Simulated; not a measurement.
**Rhombohedral A7 Bi, bulk modulus B0**

Reference value: 32.1 GPa (measured, copied from a table, unchecked, extrapolated to 0 K and zero-point effects removed; as tabulated in Lejaeghere et al. (2013), arXiv:1204.2733).

```
level (code)      value (GPa)  cell (Å³/atom)
----------------  -----------  --------------
LDA             41.1           33.49
PBE              [?]           36.94
PBE+SOC         21.8           38.35
PBEsol          36.9           34.43
r²SCAN          23.7           36.81
```

Q: What belongs in the gaps?

A: 
- PBE, value (GPa): 25.5

Errors against the reference: LDA +28 %, PBE -21 %, PBE+SOC -32 %, PBEsol +15.0 %, r²SCAN -26 %.

Nearest, and too close to rank with a margin of 5.0 % (twice that across the reference) picked here for doubts on the reference and the settings: PBEsol (+15.0 %), PBE (-21 %). Farthest off, and too close to rank by the same margin: PBE+SOC (-32 %), LDA (+28 %). No level tried lands within 10 %.

Density-functional levels without +SOC have no spin–orbit coupling. LDA, PBE, PBE+SOC, PBEsol, r²SCAN: the cell comes from a level without a dispersion term, which matters for the spacing of layers, chains or molecules. Each level is taken at its own relaxed cell. Cutoffs differ between the levels. The program's density-functional and Hartree–Fock values are scalar-relativistic unless marked +SOC, with PAW data made under PBE.

Differences are worked out from the printed values.
